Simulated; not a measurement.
Rock-salt BaO was calculated with r²SCAN (plane waves, PAW).

Settings: plane-wave cutoff 600 eV, 8×8×8 k mesh, scalar-relativistic PAW data made under PBE.

Computed at the level's own relaxed cell.

```xyz
2
Lattice="0.0000 2.7720 2.7720 2.7720 0.0000 2.7720 2.7720 2.7720 0.0000" Properties=species:S:1:pos:R:3 pbc="T T T"
Ba     0.0000     0.0000     0.0000
O      2.7720     2.7720     2.7720
```

Task: Give the elastic tensor (Voigt notation, GPa, ions relaxed, in the Cartesian axes of the cell as printed).

Result: 
```
  131.2    48.0    48.0     0.0     0.0     0.0
   48.0   131.2    48.0     0.0     0.0     0.0
   48.0    48.0   131.2     0.0     0.0     0.0
    0.0     0.0     0.0    34.5     0.0     0.0
    0.0     0.0     0.0     0.0    34.5     0.0
    0.0     0.0     0.0     0.0     0.0    34.5
```

Measured, for comparison: elastic constant C11 126 GPa, elastic constant C12 50.0 GPa, elastic constant C44 33.7 GPa (temperature not stated, no zero-point or thermal correction; as tabulated in Oses et al. (2018), arXiv:1811.08464). Computed (rounded) less measured: elastic constant C11 +4 %, elastic constant C12 -4 %, elastic constant C44 +2 %. A static lattice is as a rule a little smaller and stiffer than an uncorrected measurement, which can account for part of this.

Static lattice: no zero-point or thermal effects.
